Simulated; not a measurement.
## Heat spreaders: bulk value against film value

Candidates compared on computed values. A high bulk conductivity rests on phonons with long mean free paths, and thin layers cut exactly those.

cubic BN serves as the reference. Boundaries 500 nm apart add a scattering rate |v|/L to each mode. Flux 2 GW/m² across the layer.

### Data

Computed with a plane-wave PAW program. bulk κ: PBE, phonon Boltzmann equation with three-phonon and isotope scattering, 300 K, full solution, mean over directions; bulk κ by relaxation time, film κ, the median mean free path: PBE, phonon Boltzmann equation with three-phonon and isotope scattering, 300 K, relaxation-time approximation.

Definitions used: share kept = film value/bulk value, both by relaxation time; drop = flux × thickness/κ; relative value = κ_film/κ_film,ref.

```csv
crystal,bulk κ (W/(m·K)),"bulk κ, relaxation time (W/(m·K))",κ at 500 nm (W/(m·K)),median mean free path (nm),measured κ near 300 K (W/(m·K)),share kept (%),temperature drop (K),film κ (relative)
KI (rock salt),1.4,1.3,1.2,13,2.60,92,830,3.0e-3
AlSb (zinc blende),93,81,48,270,56,59,21,0.120
"cubic BN, reference",760,670,400,250,760,60,2.5,1.00
NaF (rock salt),22,18,16,16,–,89,63,0.040
CdF2 (fluorite),2.8,2.2,2.2,1.5,4.30,100,450,5.5e-3
SrCl2 (fluorite),2.1,1.9,1.8,4.7,2.30,95,560,4.5e-3
```

Runs started from generated or typed cells of the structure named: AlSb; cubic BN. Over 15 meV/atom above the lowest phase of their formula at hand: cubic BN (60 meV/atom, r²SCAN). Spin–orbit coupling is left out unless named.

### Worked example

Worked for NaF:

- share kept: 100 × 16/18 = 89 %
- temperature drop: 2 GW/m² × 500 nm/16 = 63 K
- relative film κ: 16/400 = 0.040

### Result

Ranking by relative film κ, highest first: cubic BN (1.00 ± 0.18), AlSb (0.120 ± 0.022), NaF (0.040 ± 0.0072), CdF2 (5.5e-3 ± 0.00099) ≈ SrCl2 (4.5e-3 ± 0.00081), KI (3.0e-3 ± 0.00054). The ± follows from allowances picked for this note (film κ 15 %, 10 % for the model), carried to first order and added in quadrature, each row's own inputs moving alone; ≈ joins neighbours closer than their two ± added in quadrature. On this figure 0 of 5 candidates do clearly better than the reference.

Share kept falls with the median mean free path in these rows (rank correlation −1.00 over 6 rows). The usual reason: the longer the paths that carry the heat, the more a boundary removes. Bulk κ rises with the median mean free path in these rows (rank correlation 0.71 over 6 rows). The usual reason: κ is heat capacity times speed times path, and the path varies most.

Bulk κ, computed minus measured: KI −46 %, AlSb +66 %, cubic BN 0 %, CdF2 −35 %, SrCl2 −9 %.

### Caveats

Four-phonon, defect and interface scattering are left out, and supercells and meshes follow a common rule, not a convergence test for each crystal. The rows are a sample and no shortlist: familiar crystals first, some related and some not, whatever their agreement with measurement; tables with many equal figures were not kept. As a rule kept out of such tables: 4f compounds, open-shell compounds run without a Hubbard term, cells found unstable in the tests at hand, cells close to a higher symmetry, and runs set to a pressure or over 12 % in volume from the crystal's fullest run. A dash marks a value that is not given here.

A measured value of the kinds listed is shown where the reference table holds a checked lead value of that kind for the structure, not marked there as doubtful, approximate or recalled, whatever its agreement with ours; values from the Materials Project, the COD, web pages and sources after 2024 are not used, and direct gaps only where our runs find the gap direct. Measured values: KI κ (lattice; room temperature; 300 K), AlSb κ (lattice; room temperature; 300 K), cubic BN κ (lattice; room temperature; 300 K), as given in Toher et al. 2017, arXiv:1611.05714. CdF2 κ (lattice; room temperature; 300 K), SrCl2 κ (lattice; room temperature; 300 K), as given in arXiv:1611.05481. Differences from them hold thermal and zero-point effects unless the basis says static lattice.
